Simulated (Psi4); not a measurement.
# C4H6 (1-butyne) at BLYP/cc-pVDZ, part 2 of 2

Psi4 1.11.

## 3. The distorted shape: energy and forces at BLYP/cc-pVDZ

Contents of job.json:

```json
{
 "schema_name": "qcschema_input",
 "schema_version": 1,
 "molecule": {
  "schema_name": "qcschema_molecule",
  "schema_version": 2,
  "symbols": ["C", "C", "C", "C", "H", "H", "H", "H", "H", "H"],
  "geometry": [-2.26960643, 4.24925328, -3.45448361, -1.03684359, 2.75478227, -2.27366934, 0.40654812, 0.92354317, -0.8221896, -1.26092732, -0.79644775, 0.78422878, -3.3524384, 5.57810869, -4.50545479, 1.54548605, -0.21223892, -2.12407862, 1.74780013, 1.93575607, 0.38551547, 0.82359934, -3.21313912, 2.68350558, -2.36891154, 0.3057728, 2.12927915, -2.57305865, -1.85834155, -0.39998699],
  "molecular_charge": 0,
  "molecular_multiplicity": 1,
  "fix_symmetry": "c1"
 },
 "driver": "gradient",
 "model": {
  "method": "blyp",
  "basis": "cc-pVDZ"
 },
 "keywords": {
  "reference": "rks",
  "puream": true,
  "e_convergence": 1e-09,
  "d_convergence": 1e-08,
  "scf_type": "pk",
  "dft_radial_points": 99,
  "dft_spherical_points": 590,
  "scf_properties": ["MAYER_INDICES", "MULLIKEN_CHARGES", "DIPOLE"]
 }
}
```

On the command line:

```sh
psi4 --qcschema job.json -n 1 --memory 2200MB
```

stdout:

```text
Psi4 1.11 release

gradient() will perform analytic gradient computation.

   => Loading Basis Set <=

    Name: CC-PVDZ
    Role: ORBITAL
    Keyword: BASIS

         ---------------------------------------------------------
                                   SCF
                              RKS Reference
                        1 Threads,   2098 MiB Core
         ---------------------------------------------------------

  ==> Geometry <==

    Molecular point group: c1
    Full point group: C1

    Geometry (in Bohr), charge = 0, multiplicity = 1:

       Center              X                  Y                   Z               Mass
    ------------   -----------------  -----------------  -----------------  -----------------
         C           -1.267881767111     2.618646318191    -2.140090946900    12.000000000000
         C           -0.035118927111     1.124175308191    -0.959276676900    12.000000000000
         C            1.408272782889    -0.707063791809     0.492203063100    12.000000000000
         C           -0.259202657111    -2.427054711809     2.098621443100    12.000000000000
         H           -2.350713737111     3.947501728191    -3.191062126900     1.007825032230
         H            2.547210712889    -1.842845881809    -0.809685956900     1.007825032230
         H            2.749524792889     0.305149108191     1.699908133100     1.007825032230
         H            1.825324002889    -4.843746081809     3.997898243100     1.007825032230
         H           -1.367186877111    -1.324834161809     3.443671813100     1.007825032230
         H           -1.571333987111    -3.488948511809     0.914405673100     1.007825032230

  Running in c1 symmetry.

  Rotational constants: A =      0.91897  B =      0.14593  C =      0.13208 [cm^-1]
  Rotational constants: A =  27549.96942  B =   4374.86821  C =   3959.63492 [MHz]
  Nuclear repulsion =  101.001368576224081

  Charge       = 0
  Multiplicity = 1
  Electrons    = 30
  Nalpha       = 15
  Nbeta        = 15

  ==> Algorithm <==

  SCF Algorithm Type is PK.
  DIIS enabled.
  MOM disabled.
  Fractional occupation disabled.
  Guess Type is SAD.
  Energy threshold   = 1.00e-09
  Density threshold  = 1.00e-08
  Integral threshold = 1.00e-12

  ==> Primary Basis <==

  Basis Set: CC-PVDZ
    Blend: CC-PVDZ
    Number of shells: 42
    Number of basis functions: 86
    Number of Cartesian functions: 90
    Spherical Harmonics?: true
    Max angular momentum: 2

  ==> DFT Potential <==

   => LibXC <=

    Version 7.1.2

   => Composite Functional: BLYP <=

    BLYP GGA Exchange-Correlation Functional

    Deriv               =              1
    GGA                 =           TRUE
    Meta                =          FALSE

    Exchange Hybrid     =          FALSE
    MP2 Hybrid          =          FALSE

   => Exchange Functionals <=

    1.0000     XC_GGA_X_B88

   => Correlation Functionals <=

    1.0000     XC_GGA_C_LYP

   => LibXC Density Thresholds  <==

    XC_GGA_C_LYP:  1.00E-14
    XC_GGA_X_B88:  1.00E-15

   => Molecular Quadrature <=

    Radial Scheme          =       TREUTLER
    Pruning Scheme         =           NONE
    Nuclear Scheme         =       TREUTLER

    Blocking Scheme        =         OCTREE
    BS radius alpha        =              1
    Pruning alpha          =              1
    Radial Points          =             99
    Spherical Points       =            590
    Total Points           =         552089
    Total Blocks           =           3938
    Max Points             =            256
    Max Functions          =             86
    Weights Tolerance      =       1.00E-15

  ==> Integral Setup <==

  Using in-core PK algorithm.
   Calculation information:
      Number of atoms:                  10
      Number of AO shells:              42
      Number of primitives:            118
      Number of atomic orbitals:        90
      Number of basis functions:        86

      Integral cutoff                 1.00e-12
      Number of threads:                 1

  Performing in-core PK
  Using 13998822 doubles for integral storage.
  We computed 392821 shell quartets total.
  Whereas there are 408156 unique shell quartets.

  ==> DiskJK: Disk-Based J/K Matrices <==

    J tasked:                  Yes
    K tasked:                   No
    wK tasked:                  No
    Memory [MiB]:              417
    Schwarz Cutoff:          1E-12

  Cached 50.0% of DFT collocation blocks in 0.593 [GiB].

  Minimum eigenvalue in the overlap matrix is 3.2181654890E-04.
  Reciprocal condition number of the overlap matrix is 5.9583327848E-05.
    Using symmetric orthogonalization.

  ==> Pre-Iterations <==

  SCF Guess: Superposition of Atomic Densities via on-the-fly atomic UHF (no occupation information).

   -------------------------
    Irrep   Nso     Nmo
   -------------------------
     A         86      86
   -------------------------
    Total      86      86
   -------------------------

  ==> Iterations <==

                        Total Energy        Delta E     RMS |[F,P]|

   @RKS iter SAD:  -155.07035494211340   -1.55070e+02   0.00000e+00
   @RKS iter   1:  -155.07515584249688   -4.80090e-03   1.16654e-02 DIIS/ADIIS
   @RKS iter   2:  -153.97229416315605    1.10286e+00   1.81840e-02 DIIS/ADIIS
   @RKS iter   3:  -155.68491730206233   -1.71262e+00   4.45983e-03 DIIS/ADIIS
   @RKS iter   4:  -155.67743068157060    7.48662e-03   4.81261e-03 DIIS/ADIIS
   @RKS iter   5:  -155.76764742483442   -9.02167e-02   5.63667e-04 DIIS/ADIIS
   @RKS iter   6:  -155.76865383083162   -1.00641e-03   3.04938e-04 DIIS/ADIIS
   @RKS iter   7:  -155.76909318321592   -4.39352e-04   9.55208e-05 DIIS
   @RKS iter   8:  -155.76914005549079   -4.68723e-05   2.16475e-05 DIIS
   @RKS iter   9:  -155.76914205119954   -1.99571e-06   3.76323e-06 DIIS
   @RKS iter  10:  -155.76914211788676   -6.66872e-08   7.57510e-07 DIIS
   @RKS iter  11:  -155.76914212150089   -3.61413e-09   1.86868e-07 DIIS
   @RKS iter  12:  -155.76914212174802   -2.47127e-10   8.34573e-08 DIIS
   @RKS iter  13:  -155.76914212180370   -5.56781e-11   1.18221e-08 DIIS
   @RKS iter  14:  -155.76914212180452   -8.24230e-13   4.98250e-10 DIIS
  Energy and wave function converged.

  ==> Post-Iterations <==

   Electrons on quadrature grid:
      Ntotal   =   29.9999997783 ; deviation = -2.217e-07

    Orbital Energies [Eh]
    ---------------------

    Doubly Occupied:

       1A     -9.973948     2A     -9.957761     3A     -9.928487
       4A     -9.920169     5A     -0.728199     6A     -0.652307
       7A     -0.567196     8A     -0.473831     9A     -0.415813
      10A     -0.414027    11A     -0.357753    12A     -0.327454
      13A     -0.252998    14A     -0.233178    15A     -0.232885

    Virtual:

      16A     -0.092990    17A      0.019202    18A      0.023425
      19A      0.054870    20A      0.071936    21A      0.083319
      22A      0.089458    23A      0.140086    24A      0.189454
      25A      0.215189    26A      0.298939    27A      0.355174
      28A      0.371701    29A      0.398511    30A      0.424868
      31A      0.437425    32A      0.456474    33A      0.510496
      34A      0.532345    35A      0.540617    36A      0.573529
      37A      0.579348    38A      0.605172    39A      0.618262
      40A      0.633924    41A      0.663847    42A      0.680552
      43A      0.727654    44A      0.821314    45A      0.849786
      46A      0.871924    47A      0.953840    48A      0.988322
      49A      0.992851    50A      1.042660    51A      1.134694
      52A      1.165851    53A      1.205246    54A      1.212605
      55A      1.263132    56A      1.274224    57A      1.307110
      58A      1.333363    59A      1.363030    60A      1.387299
      61A      1.486878    62A      1.529354    63A      1.543810
      64A      1.584693    65A      1.613329    66A      1.632209
      67A      1.651808    68A      1.659462    69A      1.667643
      70A      1.735012    71A      1.752938    72A      1.842028
      73A      1.881040    74A      1.936293    75A      1.987179
      76A      2.033926    77A      2.102129    78A      2.166972
      79A      2.297011    80A      2.339809    81A      2.377574
      82A      2.420486    83A      2.510394    84A      2.563174
      85A      2.620106    86A      3.144108

    Final Occupation by Irrep:
              A
    DOCC [    15 ]
    NA   [    15 ]
    NB   [    15 ]

  @RKS Final Energy:  -155.76914212180452

   => Energetics <=

    Nuclear Repulsion Energy =            101.0013685762240812
    One-Electron Energy =                -407.6456387990357939
    Two-Electron Energy =                 174.5250513952068729
    DFT Exchange-Correlation Energy =     -23.6499232941996844
    Empirical Dispersion Energy =           0.0000000000000000
    VV10 Nonlocal Energy =                  0.0000000000000000
    Total Energy =                       -155.7691421218045207

Computation Completed

Properties will be evaluated at   0.000000,   0.000000,   0.000000 [a0]

Properties computed using the SCF density matrix

 Multipole Moments:

 ------------------------------------------------------------------------------------
     Multipole            Electronic (a.u.)      Nuclear  (a.u.)        Total (a.u.)
 ------------------------------------------------------------------------------------

 L = 1.  Multiply by 2.5417464519 to convert [e a0] to [Debye]
 Dipole X            :         -1.0014372            0.9092415           -0.0921957
 Dipole Y            :          3.8054635           -3.5955051            0.2099584
 Dipole Z            :         -3.1761340            3.0038771           -0.1722569
 Magnitude           :                                                    0.2868014

 ------------------------------------------------------------------------------------
  Mulliken Charges: (a.u.)
   Center  Symbol    Alpha    Beta     Spin     Total
       1     C     3.21194  3.21194  0.00000 -0.42388
       2     C     2.81882  2.81882  0.00000  0.36236
       3     C     2.96478  2.96478  0.00000  0.07044
       4     C     3.01392  3.01392  0.00000 -0.02784
       5     H     0.53205  0.53205  0.00000 -0.06409
       6     H     0.48187  0.48187  0.00000  0.03626
       7     H     0.48188  0.48188  0.00000  0.03623
       8     H     0.53332  0.53332  0.00000 -0.06664
       9     H     0.48071  0.48071  0.00000  0.03858
      10     H     0.48071  0.48071  0.00000  0.03858

   Total alpha = 15.00000, Total beta = 15.00000, Total charge = -0.00000

  Mayer Bond Indices:

  Irrep: 1 Size: 10 x 10

                 1                   2                   3                   4                   5

    1     0.00000000000000     2.39092248993274    -0.04188782998004     0.01822835713032     1.10277887163840
    2     2.39092248993274     0.00000000000000     1.16281323755479     0.01546577638767    -0.08763360623533
    3    -0.04188782998004     1.16281323755479     0.00000000000000     1.08665205561005     0.00189888147342
    4     0.01822835713032     0.01546577638767     1.08665205561005     0.00000000000000     0.00018401738763
    5     1.10277887163840    -0.08763360623533     0.00189888147342     0.00018401738763     0.00000000000000
    6     0.02601193312900     0.03939917306041     0.89446158391242     0.00480587495072     0.00013638431354
    7     0.02600980135622     0.03943121999281     0.89444017972327     0.00479895058422     0.00013620903182
    8     0.02218198366017     0.02364718279172     0.01847984256684     0.90651859453125     0.00039337139458
    9     0.00506852796812     0.00114165283765     0.00614585245570     0.96120735427055     0.00004735916806
   10     0.00507296445501     0.00114538884050     0.00614679666941     0.96120564344877     0.00004738656274

                 6                   7                   8                   9                  10

    1     0.02601193312900     0.02600980135622     0.02218198366017     0.00506852796812     0.00507296445501
    2     0.03939917306041     0.03943121999281     0.02364718279172     0.00114165283765     0.00114538884050
    3     0.89446158391242     0.89444017972327     0.01847984256684     0.00614585245570     0.00614679666941
    4     0.00480587495072     0.00479895058422     0.90651859453125     0.96120735427055     0.96120564344877
    5     0.00013638431354     0.00013620903182     0.00039337139458     0.00004735916806     0.00004738656274
    6     0.00000000000000    -0.01162653438324     0.00201317285369     0.01037018050370    -0.00153329392352
    7    -0.01162653438324     0.00000000000000     0.00200952690740    -0.00153333212550     0.01037302307340
    8     0.00201317285369     0.00200952690740     0.00000000000000     0.00673998793393     0.00673856911279
    9     0.01037018050370    -0.00153333212550     0.00673998793393     0.00000000000000    -0.01046528960015
   10    -0.00153329392352     0.01037302307340     0.00673856911279    -0.01046528960015     0.00000000000000

  Atomic Valences:

 #  #
 Irrep: 1
      1:    3.554387099289941
      2:    3.586332515162962
      3:    4.029150599985861
      4:    3.959066624301185
      5:    1.017988874734845
      6:    0.964038474416712
      7:    0.964039044160390
      8:    0.988722231752363
      9:    0.978722293412065
     10:    0.978731188638945

	total time  =         22 seconds =       0.37 minutes

         ------------------------------------------------------------
                                   SCF GRAD
         ------------------------------------------------------------

  ==> Geometry <==

    Molecular point group: c1
    Full point group: C1

    Geometry (in Bohr), charge = 0, multiplicity = 1:

       Center              X                  Y                   Z               Mass
    ------------   -----------------  -----------------  -----------------  -----------------
         C           -1.267881767111     2.618646318191    -2.140090946900    12.000000000000
         C           -0.035118927111     1.124175308191    -0.959276676900    12.000000000000
         C            1.408272782889    -0.707063791809     0.492203063100    12.000000000000
         C           -0.259202657111    -2.427054711809     2.098621443100    12.000000000000
         H           -2.350713737111     3.947501728191    -3.191062126900     1.007825032230
         H            2.547210712889    -1.842845881809    -0.809685956900     1.007825032230
         H            2.749524792889     0.305149108191     1.699908133100     1.007825032230
         H            1.825324002889    -4.843746081809     3.997898243100     1.007825032230
         H           -1.367186877111    -1.324834161809     3.443671813100     1.007825032230
         H           -1.571333987111    -3.488948511809     0.914405673100     1.007825032230

  Nuclear repulsion =  101.001368576224081

  ==> Basis Set <==

  Basis Set: CC-PVDZ
    Blend: CC-PVDZ
    Number of shells: 42
    Number of basis functions: 86
    Number of Cartesian functions: 90
    Spherical Harmonics?: true
    Max angular momentum: 2

  ==> DirectJKGrad: Integral-Direct SCF Gradients <==

    Gradient:                    1
    J tasked:                  Yes
    K tasked:                   No
    wK tasked:                  No
    Integrals threads:           1
    Schwarz Cutoff:          1E-12

  ==> DFT Potential <==

   => LibXC <=

    Version 7.1.2

   => Composite Functional: BLYP <=

    BLYP GGA Exchange-Correlation Functional

    Deriv               =              1
    GGA                 =           TRUE
    Meta                =          FALSE

    Exchange Hybrid     =          FALSE
    MP2 Hybrid          =          FALSE

   => Exchange Functionals <=

    1.0000     XC_GGA_X_B88

   => Correlation Functionals <=

    1.0000     XC_GGA_C_LYP

   => LibXC Density Thresholds  <==

    XC_GGA_C_LYP:  1.00E-14
    XC_GGA_X_B88:  1.00E-15

   => Molecular Quadrature <=

    Radial Scheme          =       TREUTLER
    Pruning Scheme         =           NONE
    Nuclear Scheme         =       TREUTLER

    Blocking Scheme        =         OCTREE
    BS radius alpha        =              1
    Pruning alpha          =              1
    Radial Points          =             99
    Spherical Points       =            590
    Total Points           =         552089
    Total Blocks           =           3938
    Max Points             =            256
    Max Functions          =             86
    Weights Tolerance      =       1.00E-15

  -Total Gradient:
     Atom            X                  Y                   Z
    ------   -----------------  -----------------  -----------------
       1        0.020575611565    -0.023956752603     0.018859464361
       2       -0.015125644741     0.024925081951    -0.020132506690
       3       -0.010979162366     0.008554144773    -0.006427050244
       4       -0.024815591354     0.021365765828    -0.016269602033
       5        0.005375831679    -0.007056836653     0.005608759700
       6       -0.006302297419     0.005794445372     0.006174042430
       7       -0.007279638692    -0.004670863597    -0.006044574179
       8        0.037927869773    -0.042769949309     0.033526185972
       9       -0.000404542743     0.001323084308    -0.016511552179
      10        0.001028520635     0.016492561575     0.001216171541

	total time  =          6 seconds =       0.10 minutes

    Psi4 run time: 0:00:28.06
```

Wall time 29 s (1 thread of Intel Xeon Platinum 8488C (Sapphire Rapids), shared host); peak memory 0.98 GiB.

## 4. Outcome

What follows sums up all 2 parts.

Level: BLYP/cc-pVDZ.

| quantity | value |
| --- | --- |
| first shape: total energy | -155.88053 Eh |
| first shape: dipole moment | 0.76 D |
| first shape: HOMO energy | -6.03 eV |
| first shape: LUMO energy | 0.56 eV |
| first shape: HOMO–LUMO gap | 6.60 eV |
| distorted shape: total energy | -155.76914 Eh |
| distorted shape: dipole moment | 0.73 D |
| distorted shape: HOMO energy | -6.34 eV |
| distorted shape: LUMO energy | -2.53 eV |
| distorted shape: HOMO–LUMO gap | 3.81 eV |
| distorted shape: largest force on an atom | 3.408 eV/Å |
| energy change with the C4–H8 bond stretched from 1.092 to 1.965 Å | 3.031 eV |

**Reading.** One bond (distorted shape) is far stretched, which a spin-restricted single reference describes badly; a broken-symmetry solution may lie lower. With the C4–H8 bond stretched from 1.092 to 1.965 Å the energy rises by 3.03 eV (292 kJ/mol). The first shape isn't relaxed at this level, so the change isn't measured from a minimum. A restricted reference can't describe the breaking bond well at this length. The measured dipole moment is 0.78 D (NIST CCCBDB); the computed value is 0.02 D (2.4 %) too low. Mulliken charges (distorted shape) run from -0.42 on C1 to +0.36 on C2; they depend strongly on the basis.
